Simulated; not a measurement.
# B₂O (triplet): trial inputs and their diagnosis at a displaced geometry (v1)

2 inputs are run for B₂O (triplet) as typed; the log has to tell whether the result can be used and what must change.

The runs use an electronic-structure code, Gaussian basis; the settings change from run to run.

## (1) The geometry

The geometry is a PBE0/def2-TZVP stationary point (not a proven minimum) with its atoms shifted at random (size 0.040 Å).

3 atoms, charge 0, spin multiplicity 3.

Atoms are counted from 1 here; the program's logs count them from 0.

Bond lengths: B1–O2 1.340 Å, O2–B3 1.348 Å. Angles: B1–O2–B3 176.2°.

## (2) Input 1

Input file in.yaml:

```yaml
crystal:
  periodic: [false, false, false]
  atoms:
    - {symbol: B, position_ang: [-0.015433, -0.009008, 1.342140]}
    - {symbol: O, position_ang: [-0.016266, -0.025151, 0.001887]}
    - {symbol: B, position_ang: [0.031698, 0.034159, -1.344027]}
basis:
  gaussian: {orbitals: 6-31G, point_charges: [{charge: -1.00, position_ang: [2.975, 0.251, -0.639]}]}
magnetization: {spin_polarized: false, initial_magnetization: 2}
correlation: {method: mp4, electrons: outside_noble_gas, diis_vectors: 1}
```

Command:

```sh
dft run in.yaml --threads 1 --pin off --events-out ev --progress --plain --max-ram 2393MiB
```

Standard output:

```text
Error: YAML parse error: error: line 10 column 23: unknown variant `mp4`, expected one of mp2, rpa, ccsd, ccsd_t, bccd, bccd_t, ccsdt, ccsdt_q, ccsdt_q_b, ccsdtq, fci, sc_nevpt2, fic_nevpt4_sd, fic_mrcisd_q, fic_mrcisd_q_relaxed
  --> <input>:10:23
   |
 8 |   gaussian: {orbitals: 6-31G, point_charges: [{charge: -1.00, position_ang: [2.975, 0.2…
 9 | magnetization: {spin_polarized: false, initial_magnetization: 2}
10 | correlation: {method: mp4, electrons: outside_noble_gas, diis_vectors: 1}
   |                       ^ unknown variant `mp4`, expected one of mp2, rpa, ccsd, ccsd_t, bccd, bccd_t, ccsdt, ccsdt_q, ccsdt_q_b, ccsdtq, fci, sc_nevpt2, fic_nevpt4_sd, fic_mrcisd_q, fic_mrcisd_q_relaxed
```

Wall time 0.03 s (1 thread of Intel Xeon 6975P-C, shared host).

Diagnosis: The run was refused. The method's name isn't one that the program knows. Fix: name one from the list in the message.

## (3) Input 2

Input file in.yaml:

```yaml
crystal:
  periodic: [false, false, false]
  atoms:
    - {symbol: B, position_ang: [-0.015433, -0.009008, 1.342140]}
    - {symbol: O, position_ang: [-0.016266, -0.025151, 0.001887]}
    - {symbol: B, position_ang: [0.031698, 0.034159, -1.344027]}
basis:
  gaussian: {orbitals: def2-SVP}
magnetization: {spin_polarized: false, initial_magnetization: 2}
correlation: {method: fic_mrcisd_q, electrons: valence, active_space: {window: {electrons: 2, orbitals: 200}}}
```

The command is unchanged.

Standard output:

```text
Functional definition: HF
  name "HF"
  cite "Fock, Z. Phys. 61, 126 (1930) doi:10.1007/BF01340294"
  parent pbe
  exchange = exact_x
  correlation = 0
418 factors; integrals over basis functions are off by at most 8.0e-4 eV
mean field evaluation 1: about -3370.1933 eV, gradient 2.3e1 eV
mean field evaluation 2: about -3370.2491 eV, gradient 2.3e1 eV
mean field evaluation 4: about -3371.8005 eV, gradient 2.8e0 eV
mean field evaluation 8: about -3371.8660 eV, gradient 8.2e-1 eV
mean field evaluation 16: about -3374.0095 eV, gradient 1.5e0 eV
mean field evaluation 32: about -3374.0376 eV, gradient 1.7e-4 eV
mean field evaluation 64: about -3373.3920 eV, gradient 4.5e0 eV
mean field evaluation 96: about -3373.9110 eV, gradient 3.3e0 eV
mean field evaluation 128: about -3374.0163 eV, gradient 3.3e-3 eV
mean field evaluation 160: about -3374.0378 eV, gradient 2.6e-3 eV
mean field evaluation 192: about -3374.0159 eV, gradient 1.7e-4 eV
mean field evaluation 224: about -3371.8618 eV, gradient 5.9e-2 eV
mean field evaluation 256: about -3371.7679 eV, gradient 5.3e-1 eV
mean field -3374.03807181 eV, -123.9936121337 hartree, gradient 1.5e-6 eV, S^2 2.000000; 13 other end points of the search recorded, 0 dependent functions left out
reference -3374.03807181 eV, -123.9936121337 hartree; 10, 8 occupied and 32, 34 virtual orbitals, 418 factors
Error: 2 electrons in 200 orbitals form no window around the highest filled level of the reference
```

It took 1.2 s on 1 thread of Intel Xeon 6975P-C, shared host.

What is wrong: The run stopped with an error. The active window can't be built from these electrons and orbitals. Fix: choose counts that fit the spin, the electrons and the basis.

## (4) How the runs ended

```csv
input,level,ended,cause,time
1,'mp4'/6-31G,refused,the method's name isn't one that the program knows,0.03 s
2,"MRCISD+Q(2,200)/def2-SVP",stopped by an error,the active window can't be built from these electrons and orbitals,1.2 s
```

1 refused, 1 stopped by an error.
